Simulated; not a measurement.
# AlH₄NSi: one molecule under many settings

How do the results and run time of AlH₄NSi respond when the settings are drawn wide?

Method: the settings change from run to run; program: unnamed code, Gaussian basis.

## 1. The molecule

The geometry comes from an earlier relaxation with PBE0-D4 in a triple-zeta def2 set; it is a stationary point, not always the lowest conformer.

SMILES `[NH]1[AlH][SiH2]1`, 7 atoms, charge 0, spin multiplicity 1.

Atoms are counted from 1 here; the program's logs count them from 0.

Bond lengths: N1–Al2 1.773 Å, N1–Si3 1.763 Å, N1–H4 1.008 Å, Al2–Si3 2.300 Å, Al2–H5 1.579 Å, Si3–H6 1.493 Å, Si3–H7 1.493 Å. Angles: Al2–N1–Si3 81.1°, Al2–N1–H4 148.7°, Si3–N1–H4 130.2°, N1–Al2–Si3 49.2°, N1–Al2–H5 135.9°, Si3–Al2–H5 174.8°, N1–Si3–Al2 49.6°, N1–Si3–H6 115.9°, N1–Si3–H7 115.9°, Al2–Si3–H6 126.6°, Al2–Si3–H7 126.6°, H6–Si3–H7 106.2°.

## 2. BHLYP/def2-TZVPD

Options: multiplicity 3, a grid of angular degree 47, D4 dispersion.

in.yaml reads:

```yaml
crystal:
  periodic: [false, false, false]
  atoms:
    - {symbol: N, position_ang: [-0.288734, -0.037401, -0.846897]}
    - {symbol: Al, position_ang: [0.490543, -1.377637, 0.014055]}
    - {symbol: Si, position_ang: [-0.001416, 0.762231, 0.698153]}
    - {symbol: H, position_ang: [-0.717724, 0.310809, -1.690507]}
    - {symbol: H, position_ang: [0.883165, -2.868412, -0.325831]}
    - {symbol: H, position_ang: [-1.219005, 1.201378, 1.442533]}
    - {symbol: H, position_ang: [0.914372, 1.941032, 0.662996]}
basis:
  gaussian: {orbitals: def2-TZVPD, final_grid: {core_spheres: 20, valence_spheres: 16, degree: 47}}
magnetization: {spin_polarized: true, initial_magnetization: 2}
hamiltonian: {xc: {name: BHLYP}, dispersion: d4}
output: {forces: true}
```

The run is started by

```bash
> dft run in.yaml --threads 2 --pin off --events-out ev --progress --plain --max-ram 4352MiB
```

The log of the run, cut to the lines that bear on the results:

```text
Functional definition: BHLYP
  name "BHLYP"
  cite "Becke, J. Chem. Phys. 98, 1372 (1993) doi:10.1063/1.464304"
  cite "Becke, Phys. Rev. A 38, 3098 (1988) doi:10.1103/PhysRevA.38.3098"
  cite "Lee, Yang & Parr, Phys. Rev. B 37, 785 (1988) doi:10.1103/PhysRevB.37.785"
[...]
1020 factors; their error is unknown
[...]
mean field -16026.17416551 eV, -588.9510376515 hartree, gradient 1.9e-6 eV, S^2 2.007153; 2 other end points of the search recorded, 0 dependent functions left out
[...]
reference -16026.17436322 eV, -588.9510449172 hartree; 20, 18 occupied and 139, 141 virtual orbitals, 1020 factors
Total energy: -16026.35544982 eV, -588.9576997270 hartree
Atom 0 at    -0.288734    -0.037401    -0.846897 Å, force     0.941464    -0.194315     2.395167 eV/Å
Atom 1 at     0.490543    -1.377637     0.014055 Å, force     0.687408    -3.514738    -1.467635 eV/Å
Atom 2 at    -0.001416     0.762231     0.698153 Å, force    -1.785509     4.867192    -0.264616 eV/Å
Atom 3 at    -0.717724     0.310809    -1.690507 Å, force     0.203208    -0.079792     0.480727 eV/Å
Atom 4 at     0.883165    -2.868412    -0.325831 Å, force    -0.082144    -0.515626    -0.707424 eV/Å
Atom 5 at    -1.219005     1.201378     1.442533 Å, force    -0.000882    -0.287277    -0.211738 eV/Å
Atom 6 at     0.914372     1.941032     0.662996 Å, force     0.036455    -0.275445    -0.224482 eV/Å
Dipole moment:    -0.088263     0.101777    -0.143217 e Å
```

Run time: 28 s. Hardware: 2 threads of Arm Neoverse V1, shared host; peak memory 0.6 GiB.

Largest force 5.191 eV/Å, dipole 0.94 D, ⟨S²⟩ 2.007.

## 3. CAM-B3LYP/aug-cc-pVTZ

in.yaml, as its differences from that of step 2:

```diff
@@ -11,5 +11,4 @@
 basis:
-  gaussian: {orbitals: def2-TZVPD, final_grid: {core_spheres: 20, valence_spheres: 16, degree: 47}}
-magnetization: {spin_polarized: true, initial_magnetization: 2}
-hamiltonian: {xc: {name: BHLYP}, dispersion: d4}
+  gaussian: {orbitals: aug-cc-pVTZ}
+hamiltonian: {xc: {name: CAM-B3LYP}}
 output: {forces: true}
```

The command is unchanged.

The log of the run, cut to the lines that bear on the results:

```text
Functional definition: CAM-B3LYP
  name "CAM-B3LYP"
  cite "Yanai, Tew & Handy, Chem. Phys. Lett. 393, 51 (2004) doi:10.1016/j.cplett.2004.06.011"
  cite "Iikura, Tsuneda, Yanai & Hirao, J. Chem. Phys. 115, 3540 (2001) doi:10.1063/1.1383587"
  cite "Becke, Phys. Rev. A 38, 3098 (1988) doi:10.1103/PhysRevA.38.3098"
  cite "Lee, Yang & Parr, Phys. Rev. B 37, 785 (1988) doi:10.1103/PhysRevB.37.785"
  cite "Vosko, Wilk & Nusair, Can. J. Phys. 58, 1200 (1980) doi:10.1139/p80-159"
[...]
  # Exact exchange under (alpha + beta erf(omega r))/r, Becke's under what is left of 1/r.
[...]
1162 factors; their error is unknown
465 factors; integrals over basis functions are off by at most 3.3e-5 eV
[...]
mean field -16030.17927716 eV, -589.0982227897 hartree, gradient 1.3e-5 eV, S^2 0.000000; 0 other end points of the search recorded, 0 dependent functions left out
[...]
reference -16030.17943006 eV, -589.0982284090 hartree; 19, 19 occupied and 219, 219 virtual orbitals, 1162 factors
Total energy: -16030.17943006 eV, -589.0982284090 hartree
Atom 0 at    -0.288734    -0.037401    -0.846897 Å, force    -0.053018     0.019961    -0.126169 eV/Å
Atom 1 at     0.490543    -1.377637     0.014055 Å, force     0.018660    -0.106196    -0.049457 eV/Å
Atom 2 at    -0.001416     0.762231     0.698153 Å, force     0.018201     0.091416     0.136395 eV/Å
Atom 3 at    -0.717724     0.310809    -1.690507 Å, force     0.031040    -0.040894     0.046148 eV/Å
Atom 4 at     0.883165    -2.868412    -0.325831 Å, force    -0.028990     0.134406     0.048076 eV/Å
Atom 5 at    -1.219005     1.201378     1.442533 Å, force     0.085896    -0.022020    -0.056308 eV/Å
Atom 6 at     0.914372     1.941032     0.662996 Å, force    -0.071789    -0.076672     0.001315 eV/Å
Dipole moment:     0.012998    -0.186163    -0.141101 e Å
```

Run time: 8.5 s. Hardware: 2 threads of Arm Neoverse V1, shared host; peak memory 0.77 GiB.

Largest force 0.165 eV/Å, dipole 1.12 D.

## 4. r2SCAN50/cc-pVDZ

Options: multiplicity 3, D4 dispersion.

in.yaml, as its differences from that of step 3:

```diff
@@ -11,4 +11,4 @@
 basis:
-  gaussian: {orbitals: aug-cc-pVTZ}
-hamiltonian: {xc: {name: CAM-B3LYP}}
-output: {forces: true}
+  gaussian: {orbitals: cc-pVDZ}
+magnetization: {spin_polarized: true, initial_magnetization: 2}
+hamiltonian: {xc: {name: r2SCAN50}, dispersion: d4}
```

The command is unchanged.

The log of the run, cut to the lines that bear on the results:

```text
Functional definition: r2SCAN50
  name "r2SCAN50"
  cite "Bursch, Neugebauer, Ehlert & Grimme, J. Chem. Phys. 156, 134105 (2022) doi:10.1063/5.0086040"
  cite "Furness, Kaplan, Ning, Perdew & Sun, J. Phys. Chem. Lett. 11, 8208 (2020) doi:10.1021/acs.jpclett.0c02405"
  cite "Furness, Kaplan, Ning, Perdew & Sun, J. Phys. Chem. Lett. 11, 9248 (2020) doi:10.1021/acs.jpclett.0c03077"
  parent r2scan
[...]
673 factors; integrals over basis functions are off by at most 1.0e-3 eV
[...]
mean field -16022.62633669 eV, -588.8206573471 hartree, gradient 8.1e-6 eV, S^2 2.010488; 2 other end points of the search recorded, 0 dependent functions left out
reference -16022.62634572 eV, -588.8206576792 hartree; 20, 18 occupied and 50, 52 virtual orbitals, 673 factors
Total energy: -16022.66624167 eV, -588.8221238281 hartree
```

Run time: 8.5 s. Hardware: 2 threads of Arm Neoverse V1, shared host.

⟨S²⟩ 2.010.

## 5. r2SCAN0/cc-pVDZ

This run has atoms shaken by 0.08 Å, D3(BJ) dispersion, high accuracy.

in.yaml reads:

```yaml
crystal:
  periodic: [false, false, false]
  atoms:
    - {symbol: N, position_ang: [-0.247044, -0.083883, -0.928367]}
    - {symbol: Al, position_ang: [0.349619, -1.244304, 0.060530]}
    - {symbol: Si, position_ang: [-0.047424, 0.676260, 0.780174]}
    - {symbol: H, position_ang: [-0.702280, 0.339222, -1.619343]}
    - {symbol: H, position_ang: [1.096315, -2.832146, -0.277769]}
    - {symbol: H, position_ang: [-1.173346, 1.203875, 1.461314]}
    - {symbol: H, position_ang: [0.935415, 2.019997, 0.614831]}
basis:
  gaussian: {orbitals: cc-pVDZ}
hamiltonian: {xc: {name: r2SCAN0}, dispersion: d3bj}
accuracy: high
output: {forces: true}
```

Same command.

The log of the run, cut to the lines that bear on the results:

```text
Warning: the engine holds no damping parameters fitted to this dispersion correction and functional, so the run takes those fitted to r2scan0 beside the three-body term, which d3bj leaves out (hamiltonian.dispersion, under Limitations)
Functional definition: r2SCAN0
  name "r2SCAN0"
  cite "Bursch, Neugebauer, Ehlert & Grimme, J. Chem. Phys. 156, 134105 (2022) doi:10.1063/5.0086040"
  cite "Furness, Kaplan, Ning, Perdew & Sun, J. Phys. Chem. Lett. 11, 8208 (2020) doi:10.1021/acs.jpclett.0c02405"
  cite "Furness, Kaplan, Ning, Perdew & Sun, J. Phys. Chem. Lett. 11, 9248 (2020) doi:10.1021/acs.jpclett.0c03077"
  parent r2scan
[...]
1598 factors; integrals over basis functions are off by at most 3.8e-9 eV
[...]
mean field -16024.90770677 eV, -588.9044961513 hartree, gradient 2.6e-8 eV, S^2 0.000000; 0 other end points of the search recorded, 0 dependent functions left out
[...]
reference -16024.90770747 eV, -588.9044961770 hartree; 19, 19 occupied and 51, 51 virtual orbitals, 1598 factors
Total energy: -16024.94962895 eV, -588.9060367630 hartree
Atom 0 at    -0.247044    -0.083883    -0.928367 Å, force     0.329590     1.084063     2.788195 eV/Å
Atom 1 at     0.349619    -1.244304     0.060530 Å, force     3.463139    -8.141684     0.261748 eV/Å
Atom 2 at    -0.047424     0.676260     0.780174 Å, force     1.839192     4.601071    -0.755247 eV/Å
Atom 3 at    -0.702280     0.339222    -1.619343 Å, force    -2.167659     2.184923    -3.790946 eV/Å
Atom 4 at     1.096315    -2.832146    -0.277769 Å, force    -0.901406     1.580336     0.513963 eV/Å
Atom 5 at    -1.173346     1.203875     1.461314 Å, force    -1.481524     0.419567     0.623042 eV/Å
Atom 6 at     0.935415     2.019997     0.614831 Å, force    -1.081332    -1.728276     0.359244 eV/Å
Dipole moment:    -0.230464    -0.049172     0.009713 e Å
```

Wall time 7.5 s (2 threads of Arm Neoverse V1, shared host); peak memory 0.26 GiB.

Largest force 8.851 eV/Å, dipole 1.13 D.

## 6. BLYP/aug-cc-pVDZ

Options: D3(BJ) with three-body dispersion.

in.yaml reads:

```yaml
crystal:
  periodic: [false, false, false]
  atoms:
    - {symbol: N, position_ang: [-0.288734, -0.037401, -0.846897]}
    - {symbol: Al, position_ang: [0.490543, -1.377637, 0.014055]}
    - {symbol: Si, position_ang: [-0.001416, 0.762231, 0.698153]}
    - {symbol: H, position_ang: [-0.717724, 0.310809, -1.690507]}
    - {symbol: H, position_ang: [0.883165, -2.868412, -0.325831]}
    - {symbol: H, position_ang: [-1.219005, 1.201378, 1.442533]}
    - {symbol: H, position_ang: [0.914372, 1.941032, 0.662996]}
basis:
  gaussian: {orbitals: aug-cc-pVDZ}
hamiltonian: {xc: {name: BLYP}, dispersion: d3bjatm}
output: {forces: true}
```

The command is unchanged.

The log of the run, cut to the lines that bear on the results:

```text
Functional definition: BLYP
  name "BLYP"
  cite "Becke, Phys. Rev. A 38, 3098 (1988) doi:10.1103/PhysRevA.38.3098"
  cite "Lee, Yang & Parr, Phys. Rev. B 37, 785 (1988) doi:10.1103/PhysRevB.37.785"
[...]
1141 factors; their error is unknown
[...]
mean field -16028.64638311 eV, -589.0418899724 hartree, gradient 5.0e-5 eV, S^2 0.000000; 0 other end points of the search recorded, 0 dependent functions left out
[...]
reference -16028.64683098 eV, -589.0419064314 hartree; 19, 19 occupied and 94, 94 virtual orbitals, 1141 factors
Total energy: -16028.93552866 eV, -589.0525158756 hartree
Atom 0 at    -0.288734    -0.037401    -0.846897 Å, force    -0.331488    -0.011080    -0.917713 eV/Å
Atom 1 at     0.490543    -1.377637     0.014055 Å, force     0.467512    -0.961784     0.367017 eV/Å
Atom 2 at    -0.001416     0.762231     0.698153 Å, force     0.173371     0.608944     1.052139 eV/Å
Atom 3 at    -0.717724     0.310809    -1.690507 Å, force    -0.275075     0.194898    -0.567855 eV/Å
Atom 4 at     0.883165    -2.868412    -0.325831 Å, force     0.031969    -0.140797    -0.046181 eV/Å
Atom 5 at    -1.219005     1.201378     1.442533 Å, force    -0.260021     0.076243     0.139193 eV/Å
Atom 6 at     0.914372     1.941032     0.662996 Å, force     0.193731     0.233576    -0.026601 eV/Å
Dipole moment:     0.001659    -0.162695    -0.149860 e Å
```

Run time: 2.3 s. Hardware: 2 threads of Arm Neoverse V1, shared host.

Largest force 1.228 eV/Å, dipole 1.06 D.

## 7. PBE0/pcseg-2

in.yaml, as its differences from that of step 6:

```diff
@@ -11,4 +11,4 @@
 basis:
-  gaussian: {orbitals: aug-cc-pVDZ}
-hamiltonian: {xc: {name: BLYP}, dispersion: d3bjatm}
+  gaussian: {orbitals: pcseg-2}
+hamiltonian: {xc: {name: PBE0}}
 output: {forces: true}
```

Same command.

The log of the run, cut to the lines that bear on the results:

```text
Functional definition: PBE0
  name "PBE0"
  cite "Adamo & Barone, J. Chem. Phys. 110, 6158 (1999) doi:10.1063/1.478522"
  cite "Perdew, Burke & Ernzerhof, Phys. Rev. Lett. 77, 3865 (1996) doi:10.1103/PhysRevLett.77.3865"
  parent pbe
[...]
929 factors; their error is unknown
[...]
mean field -16022.57576839 eV, -588.8187989962 hartree, gradient 1.3e-5 eV, S^2 0.000000; 0 other end points of the search recorded, 0 dependent functions left out
[...]
reference -16022.57580887 eV, -588.8188004842 hartree; 19, 19 occupied and 135, 135 virtual orbitals, 929 factors
Total energy: -16022.57580887 eV, -588.8188004842 hartree
Atom 0 at    -0.288734    -0.037401    -0.846897 Å, force     0.013542    -0.008284     0.029187 eV/Å
Atom 1 at     0.490543    -1.377637     0.014055 Å, force    -0.012172    -0.007012    -0.039751 eV/Å
Atom 2 at    -0.001416     0.762231     0.698153 Å, force    -0.018869     0.028162    -0.025069 eV/Å
Atom 3 at    -0.717724     0.310809    -1.690507 Å, force     0.012320    -0.019222     0.015482 eV/Å
Atom 4 at     0.883165    -2.868412    -0.325831 Å, force    -0.004703     0.022180     0.008077 eV/Å
Atom 5 at    -1.219005     1.201378     1.442533 Å, force     0.013883    -0.004821     0.002767 eV/Å
Atom 6 at     0.914372     1.941032     0.662996 Å, force    -0.004001    -0.011004     0.009307 eV/Å
Dipole moment:     0.007200    -0.175884    -0.147216 e Å
```

Run time: 2.6 s. Hardware: 2 threads of Arm Neoverse V1, shared host; peak memory 0.28 GiB.

Largest force 0.042 eV/Å, dipole 1.10 D.

## 8. wB97M-V/pcseg-2

in.yaml, as its differences from that of step 7:

```diff
@@ -12,3 +12,3 @@
   gaussian: {orbitals: pcseg-2}
-hamiltonian: {xc: {name: PBE0}}
+hamiltonian: {xc: {name: wB97M-V}}
 output: {forces: true}
```

Same command.

The log of the run, cut to the lines that bear on the results:

```text
Functional definition: wB97M-V
  name "wB97M-V"
  cite "Mardirossian & Head-Gordon, J. Chem. Phys. 144, 214110 (2016) doi:10.1063/1.4952647"
  cite "Becke, J. Chem. Phys. 107, 8554 (1997) doi:10.1063/1.475007"
  cite "Vydrov & Van Voorhis, J. Chem. Phys. 133, 244103 (2010) doi:10.1063/1.3521275"
  # Of w^i u^j: cxij and so on, Table III.
[...]
  gx(w, u) = 1 - cx + cx01*u + cx10*w
  gss(w, u) = css00 + css04*u^4 + css10*w + css20*w^2 + css43*w^4*u^3
  gos(w, u) = cos00 + cos10*w + (cos20 + cos21*u)*w^2 + (cos60 + cos61*u)*w^6
[...]
      + integral(e_c_pw_mod_opposite_spin*gos(b97_w_opposite, b97_u_opposite)) + vv10(b, c)
881 factors; their error is unknown
206 factors; integrals over basis functions are off by at most 3.1e-5 eV
[...]
mean field -16028.88126109 eV, -589.0505215790 hartree, gradient 5.0e-5 eV, S^2 0.000000; 0 other end points of the search recorded, 0 dependent functions left out
[...]
reference -16028.88132403 eV, -589.0505238922 hartree; 19, 19 occupied and 135, 135 virtual orbitals, 881 factors
Total energy: -16028.88132403 eV, -589.0505238922 hartree
Atom 0 at    -0.288734    -0.037401    -0.846897 Å, force    -0.020297     0.011993    -0.044180 eV/Å
Atom 1 at     0.490543    -1.377637     0.014055 Å, force     0.012012    -0.099650    -0.061448 eV/Å
Atom 2 at    -0.001416     0.762231     0.698153 Å, force    -0.010403     0.115361     0.080835 eV/Å
Atom 3 at    -0.717724     0.310809    -1.690507 Å, force     0.031649    -0.032375     0.055899 eV/Å
Atom 4 at     0.883165    -2.868412    -0.325831 Å, force    -0.041869     0.175378     0.051708 eV/Å
Atom 5 at    -1.219005     1.201378     1.442533 Å, force     0.139584    -0.041978    -0.087132 eV/Å
Atom 6 at     0.914372     1.941032     0.662996 Å, force    -0.110676    -0.128727     0.004318 eV/Å
Dipole moment:     0.018303    -0.190410    -0.130615 e Å
```

Wall time 9 s (2 threads of Arm Neoverse V1, shared host); peak memory 0.37 GiB.

Largest force 0.188 eV/Å, dipole 1.11 D.

## 9. r2SCAN/cc-pVDZ

This run has a grid of angular degree 47, the search for lower states set to off.

in.yaml, as its differences from that of step 8:

```diff
@@ -11,4 +11,4 @@
 basis:
-  gaussian: {orbitals: pcseg-2}
-hamiltonian: {xc: {name: wB97M-V}}
-output: {forces: true}
+  gaussian: {orbitals: cc-pVDZ, final_grid: {core_spheres: 20, valence_spheres: 16, degree: 47}}
+hamiltonian: {xc: {name: r2SCAN}}
+scf: {lower_state_search: off}
```

The command is unchanged.

The log of the run, cut to the lines that bear on the results:

```text
Functional definition: r2SCAN
  name "r2SCAN"
  cite "Furness, Kaplan, Ning, Perdew & Sun, J. Phys. Chem. Lett. 11, 8208 (2020) doi:10.1021/acs.jpclett.0c02405"
  cite "Furness, Kaplan, Ning, Perdew & Sun, J. Phys. Chem. Lett. 11, 9248 (2020) doi:10.1021/acs.jpclett.0c03077"
  parent r2scan
[...]
921 factors; their error is unknown
[...]
mean field -16026.84231410 eV, -588.9755916592 hartree, gradient 2.4e-6 eV, S^2 0.000000; 0 other end points of the search recorded, 0 dependent functions left out
reference -16026.84232609 eV, -588.9755921000 hartree; 19, 19 occupied and 51, 51 virtual orbitals, 921 factors
Total energy: -16026.84232609 eV, -588.9755921000 hartree
Checks for a lower state left out: stability, starts, cluster_reference, orbital_swaps, neighbouring_geometries, increment
```

It took 1.4 s on 2 threads of Arm Neoverse V1, shared host.

## 10. PBE/def2-TZVP

Options: D3(BJ) dispersion.

in.yaml, as its differences from that of step 9:

```diff
@@ -11,4 +11,4 @@
 basis:
-  gaussian: {orbitals: cc-pVDZ, final_grid: {core_spheres: 20, valence_spheres: 16, degree: 47}}
-hamiltonian: {xc: {name: r2SCAN}}
-scf: {lower_state_search: off}
+  gaussian: {orbitals: def2-TZVP}
+hamiltonian: {xc: {name: PBE}, dispersion: d3bj}
+output: {forces: true}
```

The command is unchanged.

The log of the run, cut to the lines that bear on the results:

```text
Functional definition: PBE
  name "PBE"
  cite "Perdew, Burke & Ernzerhof, Phys. Rev. Lett. 77, 3865 (1996) doi:10.1103/PhysRevLett.77.3865"
  parent pbe
[...]
842 factors; their error is unknown
[...]
mean field -16020.87909690 eV, -588.7564474691 hartree, gradient 7.5e-5 eV, S^2 0.000000; 0 other end points of the search recorded, 0 dependent functions left out
[...]
reference -16020.87913938 eV, -588.7564490303 hartree; 19, 19 occupied and 110, 110 virtual orbitals, 842 factors
Total energy: -16021.00516839 eV, -588.7610805111 hartree
Atom 0 at    -0.288734    -0.037401    -0.846897 Å, force    -0.031216    -0.074864    -0.156475 eV/Å
Atom 1 at     0.490543    -1.377637     0.014055 Å, force     0.150556    -0.247900     0.176978 eV/Å
Atom 2 at    -0.001416     0.762231     0.698153 Å, force     0.066334     0.124028     0.299085 eV/Å
Atom 3 at    -0.717724     0.310809    -1.690507 Å, force    -0.177124     0.145510    -0.346658 eV/Å
Atom 4 at     0.883165    -2.868412    -0.325831 Å, force     0.029514    -0.137624    -0.049886 eV/Å
Atom 5 at    -1.219005     1.201378     1.442533 Å, force    -0.141284     0.053033     0.083146 eV/Å
Atom 6 at     0.914372     1.941032     0.662996 Å, force     0.103219     0.137818    -0.006189 eV/Å
Dipole moment:    -0.015112    -0.156279    -0.189671 e Å
```

It took 1.6 s on 2 threads of Arm Neoverse V1, shared host.

Largest force 0.416 eV/Å, dipole 1.18 D.

## 11. The runs in one table

```tsv
level	charge	multiplicity	geometry	functions	energy (eV)	time
BHLYP/def2-TZVPD	0	3	relaxed	159	-16026.355	28 s
CAM-B3LYP/aug-cc-pVTZ	0	1	relaxed	238	-16030.179	8.5 s
r2SCAN50/cc-pVDZ	0	3	relaxed	70	-16022.666	8.5 s
r2SCAN0/cc-pVDZ	0	1	shaken	70	-16024.950	7.5 s
BLYP/aug-cc-pVDZ	0	1	relaxed	113	-16028.936	2.3 s
PBE0/pcseg-2	0	1	relaxed	154	-16022.576	2.6 s
wB97M-V/pcseg-2	0	1	relaxed	154	-16028.881	9 s
r2SCAN/cc-pVDZ	0	1	relaxed	70	-16026.842	1.4 s
PBE/def2-TZVP	0	1	relaxed	129	-16021.005	1.6 s
```

## 12. What came out

| quantity | value |
| --- | --- |
| runs | 9 |
| quickest | r2SCAN/cc-pVDZ, 1.4 s |
| slowest | BHLYP/def2-TZVPD, 28 s |
| spread of total energies, same state and geometry | 9.2 eV |
| dipole, same state and geometry | 1.06 to 1.18 D |

**Reading.** Run time spans a factor of 19, from r2SCAN/cc-pVDZ to BHLYP/def2-TZVPD. The jobs differ in tasks and options as well as level. The totals spread over 9 eV; they can't be compared across methods or bases. At the PBE0-D4/def2-TZVP geometry and in the same state, runs without warnings or point charges leave forces up to 1.23 eV/Å (BLYP/aug-cc-pVDZ), against 8.9 eV/Å where the atoms were moved. At that geometry and state the dipole changes by 11 % between the lowest and highest value.
